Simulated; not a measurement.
**Lattice parameter a of some bcc solids**

Method: revPBE (PAW). References are measured values corrected to a static lattice.

Values in Å.

| solid | reference | revPBE | error (%) |
|---|---|---|---|
| bcc Ta | 3.299 | 3.333 | +1.03 |
| bcc Cs | 6.039¶ | 6.370 | +5.48 |
| bcc K | 5.212¶ | 5.421 | +4.01 |
| bcc V | 3.021 | 3.014 | -0.23 |
| bcc Fe | 2.853 | 2.852 | -0.04 |
| bcc W | 3.16 | 3.193 | +1.04 |

Over these 6 solids the mean error is +1.88 %, the mean absolute error 1.97 % (median 1.04 %), and the worst case bcc Cs at +5.48 %; the value is too high in 4 of 6 cases.

All these references are brought to a static lattice.

Spin–orbit coupling is left out, also for the solids with elements from indium on (bcc Ta, bcc Cs, bcc W); its size isn't shown.

¶ marks references of a special kind: bcc Cs, 6.039 Å (measured, low-temperature or extrapolated to 0 K; zero-point anharmonic expansion removed; as tabulated in Csonka et al. (2009), arXiv:0903.4037); bcc K, 5.212 Å (measured, low-temperature or extrapolated to 0 K; zero-point anharmonic expansion removed; as tabulated in Csonka et al. (2009), arXiv:0903.4037).

Differences are worked out from the printed values.

Caveats: for bcc Cs the computed cell is over a tenth larger in volume than the measured one, in the same bcc structure. The program's density-functional and Hartree–Fock values are scalar-relativistic unless marked +SOC, with PAW data made under PBE.

The program's runs of these crystals have no spin polarisation, but for bcc Fe.

Density-functional runs with spin start from parallel moments for bcc Fe.

Not in this set, of the bcc solids with a reference value in our tables and a result at some level: 7 for no value at revPBE (not run, a failed fit, an unstable or unbound cell, or a value held back for tests); 3 for a high-temperature or high-pressure phase. These can be a level's best or worst cases. Solids without a released value at any level aren't counted. Layered and molecular crystals are counted apart. The metals Ce to Yb are counted apart.

References as tabulated in Mejia-Rodriguez and Trickey (2018), arXiv:1807.09216; Csonka et al. (2009), arXiv:0903.4037.
